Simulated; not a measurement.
Quarter-wave mirrors, gratings and waveguides shrink as index contrast grows, but a high index comes with a small gap.

The yardstick is α-quartz SiO2. Wavelength 2000 nm (photon energy 0.62 eV). Each row is paired with the reference in a quarter-wave stack; only crystals with a gap above the photon energy were drawn.

Levels of theory: ε∞: r²SCAN, linear response, mean over directions (which differ by under 30 %); gap: HSE06, on its own or a semilocal cell. Cells of the HSE06 gaps: its own cell for BaF2, MgF2; the r²SCAN cell for α-quartz SiO2, Mg2ZnO3 (P-3m1, hP6).

No claim is made that these are known or stable phases: Mg2ZnO3 (P-3m1, hP6). Spin–orbit coupling is left out unless named; it moves the gap of BaF2 by under 0.05 eV.

Working rules: n = √ε∞; layer = λ/4n; stop band = (4/π) arcsin(|n − n_ref|/(n + n_ref)), arcsin in radians; Moss product n⁴E_g.

| crystal | ε∞ | E_g (eV) | measured gap (eV) | n | quarter wave (nm) | stop band (% of the centre frequency) | n⁴E_g (eV) |
|---|---|---|---|---|---|---|---|
| BaF2 (fluorite) | 2.27 | 8.74 | 10.50 | ? | ? | ? | ? |
| α-quartz SiO2, reference | 2.38 | 7.78 | – | 1.543 | 324 | 0.0 | 44 |
| Mg2ZnO3 (P-3m1, hP6) | 3.46 | 4.97 | – | ? | ? | ? | ? |
| MgF2 (rutile) | 1.95 | 9.40 | 12.40 | ? | ? | ? | ? |

Fill in the missing entries.


- BaF2: n = √2.27 = 1.507; quarter wave: 2000/(4 × 1.507) = 332 nm; stop-band width: 127.3 × arcsin(|1.507 − 1.543|/(1.507 + 1.543)) = 1.5 % of the centre frequency; Moss product: 1.507⁴ × 8.74 = 45 eV.
- MgF2: n = √1.95 = 1.396; quarter wave: 2000/(4 × 1.396) = 358 nm; stop-band width: 127.3 × arcsin(|1.396 − 1.543|/(1.396 + 1.543)) = 6.4 % of the centre frequency; Moss product: 1.396⁴ × 9.40 = 36 eV.
- Mg2ZnO3 (P-3m1, hP6): n = √3.46 = 1.860; quarter wave: 2000/(4 × 1.860) = 269 nm; stop-band width: 127.3 × arcsin(|1.860 − 1.543|/(1.860 + 1.543)) = 11.9 % of the centre frequency; Moss product: 1.860⁴ × 4.97 = 59 eV.

In order of stop-band width, highest first: Mg2ZnO3 (P-3m1, hP6) (11.9 ± 1.6), MgF2 (6.4 ± 1.6), BaF2 (1.5 ± 1.6). The ± follows from allowances picked for this note (ε∞ 5 %, 0.25 % of the centre frequency on the figure itself), carried to first order and added in quadrature, each row's own inputs moving alone; ≈ joins neighbours closer than their two ± added in quadrature.

By the computed gaps, two-photon absorption (gap under 1.24 eV) is open in no row. The Moss product runs from 36 to 59 eV, so it is a rough rule; rows at the high end give the most index for their gap.

Gap, computed minus measured: BaF2 −1.76 eV, MgF2 −3.00 eV.

ε∞ is the long-wavelength electronic value; dispersion raises indices towards the gap. HSE06 gaps come from coarse meshes and special points. Where several phases of a formula are at hand, those over 0.1 eV/atom above the lowest were not drawn (by r²SCAN where it compared them, else by the largest value; a layered or molecular lowest phase counts only with a dispersion term); other phases could lie lower still. Crystals of Pb, Bi, Tl or Hg, those whose gap spin–orbit coupling moves by over 0.3 eV, and those of Te, I or Sb with no such test at hand were not drawn. The rows are a sample and no shortlist: familiar crystals first, some related and some not, whatever their agreement with measurement; tables with many equal figures were not kept. Limits of the draw: gap 0.2 eV or more above the photon energy; for ε, a gap over 0.5 eV at its level, values under 300, no layered crystals; no unfamiliar magnets, and cubic perovskites only if shown or known to be stable. As a rule kept out of such tables: 4f compounds, open-shell compounds run without a Hubbard term, cells found unstable in the tests at hand, cells close to a higher symmetry, and runs set to a pressure or over 12 % in volume from the crystal's fullest run. A dash marks a value that is not given here.

A measured value of the kinds listed is shown where the reference table holds a checked lead value of that kind for the structure, not marked there as doubtful, approximate or recalled, whatever its agreement with ours; values from the Materials Project, the COD, web pages and sources after 2024 are not used, and direct gaps only where our runs find the gap direct. Sources of the measured entries: BaF2 gap (temperature not stated), MgF2 gap (temperature not stated), as given in Aguado et al. 1999, arXiv:cond-mat/9901145. Differences from them hold thermal and zero-point effects unless the basis says static lattice.
